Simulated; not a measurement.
**Band gap of HfO₂ (P2₁/c, No. 14) at several levels of theory**

The reference, 5.7 eV (measured, temperature not stated, not corrected to a static lattice, sources range from 5.70 to 5.84; as tabulated in Choudhary et al. (2018), arXiv:1804.01032), lies above the gap at every level below, as is usual for semilocal functionals.

```tsv
level (code)	value (eV)	cell (Å³/atom)
LDA	3.94	11.12
PBEsol	3.97	11.42
PBE-D3(BJ)	4.04	11.63
r²SCAN	4.59	11.53
r²SCAN-D4	4.60	11.47
r²SCAN+rVV10	4.59	11.42
```

Computed values are for a static lattice. Levels without +SOC have no spin–orbit coupling; where heavier elements are present it shifts gaps, mostly down, and can invert bands.  All relaxations kept the P2₁/c symmetry, that of the monoclinic phase, which is the stable one at ambient conditions. PBE-D3(BJ), r²SCAN-D4, r²SCAN+rVV10: the gap is read on the k mesh or supercell of the run alone and can be too large. Each level is taken at its own relaxed cell. Cutoffs differ between the levels. The program's density-functional and Hartree–Fock values are scalar-relativistic unless marked +SOC, with PAW data made under PBE.

The program is a quantum-chemistry and plane-wave code.
